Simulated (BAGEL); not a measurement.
# PBE0/def2-TZVPP (density fitting with qzvpp-jkfit) run of CH3Cl (chloromethane)

What is the energy change on altering one bond length of CH3Cl (chloromethane) at PBE0/def2-TZVPP (density fitting with qzvpp-jkfit)? 

The calculation is run with BAGEL 1.2.2.

5 further runs of the same task are left out: 1 that didn't finish, 4 set aside as unsound or not needed. Runs told in other sessions of the task aren't counted.

**The experiment to reproduce.**

From NIST CCCBDB, for the gas: dipole moment 1.87 D.

The results are compared with them further down.

## Step 1: Starting point

CH3Cl has 5 atoms, charge 0, and is taken as a singlet. SMILES: `CCl`. The shape is that of a PBE0-D4/def2-TZVP optimisation.

Bond lengths: C1–Cl2 1.773 Å, C1–H3 1.087 Å, C1–H4 1.088 Å, C1–H5 1.088 Å. Angles: Cl2–C1–H3 108.7°, Cl2–C1–H4 108.7°, Cl2–C1–H5 108.6°, H3–C1–H4 110.3°, H3–C1–H5 110.3°, H4–C1–H5 110.3°.

## Step 2: The energy at PBE0/def2-TZVPP (density fitting with qzvpp-jkfit)

input.json reads:

```json
{ "bagel": [

{
  "title": "molecule",
  "basis": "tzvpp",
  "df_basis": "qzvpp-jkfit",
  "angstrom": true,
  "geometry": [
    { "atom": "C", "xyz": [   -0.120900,    0.010000,    0.051300 ] },
    { "atom": "Cl", "xyz": [    1.469400,   -0.290800,   -0.672500 ] },
    { "atom": "H", "xyz": [   -0.284800,   -0.715400,    0.844700 ] },
    { "atom": "H", "xyz": [   -0.880000,   -0.097100,   -0.720100 ] },
    { "atom": "H", "xyz": [   -0.133800,    1.019700,    0.455100 ] }
  ]
},
{ "title": "ks", "xc_func": "pbe0" },
{ "title": "print", "file": "orbitals.molden", "orbitals": true }

]}
```

Command:

```sh
$ BAGEL_NUM_THREADS=1 BAGEL input.json > input.out
```

Log:

```text
* using 1 threads per process

  ===============================================================
  ===============================================================

  *** Geometry ***

  { "atom" : "C", "xyz" : [     -0.228468,      0.018897,      0.096943 ] },
  { "atom" : "Cl", "xyz" : [      2.776764,     -0.549532,     -1.270841 ] },
  { "atom" : "H", "xyz" : [     -0.538194,     -1.351910,      1.596252 ] },
  { "atom" : "H", "xyz" : [     -1.662959,     -0.183492,     -1.360792 ] },
  { "atom" : "H", "xyz" : [     -0.252845,      1.926954,      0.860014 ] },

  Number of auxiliary basis functions:      257

  Since a DF basis is specified, we compute 2- and 3-index integrals:
    o Being stored without compression. Storage requirement is 0.027 GB

  Number of basis functions:      115
  Number of electrons      :       26

    * METHOD: MOLECULE                             0.16

  *** Kohn-Sham DFT ***

    * Removing 7370 points whose weight is below 1.00e-10
    * Grid points: 67160

  === Nuclear Repulsion ===
    51.5382871537

       - DIIS with orbital gradients will be used.

  === KS iteration (pbe0 / tzvpp) ===
      0       -358.80246311          0.36675859           0.34
      1       -308.82143598          0.22709145           0.34
      2       -329.84810644          0.41320305           0.34
      3       -442.32766355          0.25388339           0.34
      4       -462.42687951          0.20195501           0.34
      5       -472.62143806          0.19760729           0.34
      6       -472.95108352          0.20050536           0.34
      7       -476.12761344          0.18232153           0.34
      8       -498.47099841          0.05575103           0.34
      9       -499.53799286          0.03486831           0.34
     10       -499.90958659          0.00845511           0.34
     11       -499.93584474          0.00087919           0.34
     12       -499.93608442          0.00043925           0.34
     13       -499.93615274          0.00008169           0.34
     14       -499.93615676          0.00001214           0.34
     15       -499.93615682          0.00000333           0.34
     16       -499.93615682          0.00000180           0.34
     17       -499.93615682          0.00000022           0.34
     18       -499.93615682          0.00000006           0.34
     19       -499.93615682          0.00000001           0.34
     20       -499.93615682          0.00000001           0.34
    * SCF iteration converged.

    * Permanent dipole moment:
           (    0.670420,    -0.126832,    -0.305119) a.u.

    * METHOD: KS                                   7.68

    * METHOD: PRINT                                0.04

  ===============================================================
```

Wall time 8.1 s (1 thread of Arm Neoverse N1, shared host); peak memory 0.36 GiB.

## Step 3: The distorted shape at the same level

input.json reads:

```json
{ "bagel" : [

{
  "title" : "molecule",
  "basis" : "tzvpp",
  "df_basis" : "qzvpp-jkfit",
  "angstrom" : true,
  "geometry" : [
    { "atom" : "C", "xyz" : [      -0.038947,       0.372715,      -0.345416 ] },
    { "atom" : "Cl", "xyz" : [       1.551353,       0.071915,      -1.069216 ] },
    { "atom" : "H", "xyz" : [      -0.284800,      -0.715400,       0.844700 ] },
    { "atom" : "H", "xyz" : [      -0.798047,       0.265615,      -1.116816 ] },
    { "atom" : "H", "xyz" : [      -0.051847,       1.382415,       0.058384 ] }
  ]
},

{ "title" : "ks", "xc_func" : "pbe0" },

{ "title" : "print", "file" : "orbitals.molden", "orbitals" : true }

]}
```

Command:

```sh
$ BAGEL_NUM_THREADS=1 BAGEL input.json > input.out
```

Log:

```text
* using 1 threads per process

  ===============================================================
  ===============================================================

  *** Geometry ***

  { "atom" : "C", "xyz" : [     -0.073599,      0.704329,     -0.652742 ] },
  { "atom" : "Cl", "xyz" : [      2.931632,      0.135900,     -2.020525 ] },
  { "atom" : "H", "xyz" : [     -0.538194,     -1.351910,      1.596252 ] },
  { "atom" : "H", "xyz" : [     -1.508090,      0.501940,     -2.110476 ] },
  { "atom" : "H", "xyz" : [     -0.097977,      2.612386,      0.110330 ] },

  Number of auxiliary basis functions:      257

  Since a DF basis is specified, we compute 2- and 3-index integrals:
    o Being stored without compression. Storage requirement is 0.027 GB

  Number of basis functions:      115
  Number of electrons      :       26

    * METHOD: MOLECULE                             0.16

  *** Kohn-Sham DFT ***

    * Removing 6778 points whose weight is below 1.00e-10
    * Grid points: 67752

  === Nuclear Repulsion ===
    49.8780943074

       - DIIS with orbital gradients will be used.

  === KS iteration (pbe0 / tzvpp) ===
      0       -359.32303938          0.36614047           0.34
      1       -311.85688628          0.20683920           0.34
      2       -330.39012398          0.41304100           0.34
      3       -437.10969651          0.26802351           0.34
      4       -454.29840273          0.22527980           0.34
      5       -461.60437591          0.21090494           0.34
      6       -463.68206262          0.20774943           0.35
      7       -410.93498447          0.25681711           0.35
      8       -499.35461605          0.03369017           0.35
      9       -499.58375415          0.01983457           0.35
     10       -499.82392653          0.00945265           0.35
     11       -499.85442286          0.00378596           0.34
     12       -499.85909070          0.00099942           0.35
     13       -499.85941757          0.00003625           0.35
     14       -499.85941814          0.00001809           0.34
     15       -499.85941826          0.00000409           0.35
     16       -499.85941827          0.00000113           0.35
     17       -499.85941827          0.00000064           0.35
     18       -499.85941827          0.00000033           0.35
     19       -499.85941827          0.00000003           0.35
     20       -499.85941827          0.00000000           0.35
    * SCF iteration converged.

    * Permanent dipole moment:
           (    0.550005,    -0.212871,    -0.146905) a.u.

    * METHOD: KS                                   7.79

    * METHOD: PRINT                                0.04

  ===============================================================
```

Wall time 8.4 s (1 thread of Arm Neoverse N1, shared host); peak memory 0.36 GiB.

## Step 4: What came out

At PBE0/def2-TZVPP (density fitting with qzvpp-jkfit):

```
                                                         quantity          value
                                        first shape: total energy  -499.93616 Eh
                                       first shape: dipole moment         1.90 D
                                         first shape: HOMO energy       -8.42 eV
                                         first shape: LUMO energy        0.84 eV
                                       first shape: HOMO–LUMO gap        9.26 eV
                                    distorted shape: total energy  -499.85942 Eh
                                   distorted shape: dipole moment         1.54 D
                                     distorted shape: HOMO energy       -8.15 eV
                                     distorted shape: LUMO energy       -0.79 eV
                                   distorted shape: HOMO–LUMO gap        7.36 eV
energy change with the C1–H3 bond stretched from 1.087 to 1.631 Å       2.088 eV
```

With the C1–H3 bond stretched from 1.087 to 1.631 Å the energy rises by 2.09 eV (201 kJ/mol). Experiment gives 1.87 D for the dipole moment (NIST CCCBDB), so the computed value is 0.03 D (1.6 %) too high.
